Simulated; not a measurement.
Q: NaI (rock salt, Fm-3m) is relaxed with plane-wave PAW r²SCAN. What lattice parameters of the conventional cell result?

A: a = 6.460 Å.

Q: Is it a metal or does it have a gap at this level?

A: A gap of 4.45 eV, direct.

Measured, for comparison: gap (eV) 5.90 [temperature not stated; as given in arXiv:2211.14644] against 4.45; a (Å) 6.409 [0 K or low temperature; as given in Klaus Doll, Hermann Stoll, Physical review. B, Condensed matter (1998), arXiv:cond-mat/9801031] against 6.460. The calculation is for a static lattice.

Symmetry was held in the r²SCAN relaxation. Spin–orbit coupling is left out.

Potentials: the later of the program's two PAW sets.
